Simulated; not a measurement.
A calculation on 1T (CdI2-type) ZrS2 returned lattice constant a 3.674 Å, lattice parameter c 5.860 Å, equilibrium volume per atom 22.84 Å³/atom.

For reference: lattice constant a 3.662 Å (measured, temperature not stated, no zero-point or thermal correction; as tabulated in Björkman (2014), arXiv:1406.2436); lattice parameter c 5.805 Å (measured, temperature not stated, zero-point anharmonic expansion removed (computed with revB86b-DF2); no thermal correction; as tabulated in Björkman (2014), arXiv:1406.2436).

Problem. Which level of theory produced these numbers?
A. rVV10
B. r²SCAN+rVV10
C. PBE-D3(BJ)
D. HSE06

Solution. B, r²SCAN+rVV10

The others give: PBE-D3(BJ) 3.635 Å, 5.720 Å, 21.81 Å³/atom; rVV10 3.702 Å, 5.830 Å, 23.07 Å³/atom; HSE06 3.677 Å, 6.563 Å, 25.62 Å³/atom.

Unless a cell is named, each level is at its own relaxed cell (HSE06 25.62, PBE-D3(BJ) 21.81, r²SCAN+rVV10 22.84, rVV10 23.07 Å³/atom).

Caveats: the cell comes from a level without a dispersion term, which matters for the spacing of layers, chains or molecules (HSE06). The program's density-functional and Hartree–Fock values are scalar-relativistic unless marked +SOC, with PAW data made under PBE.
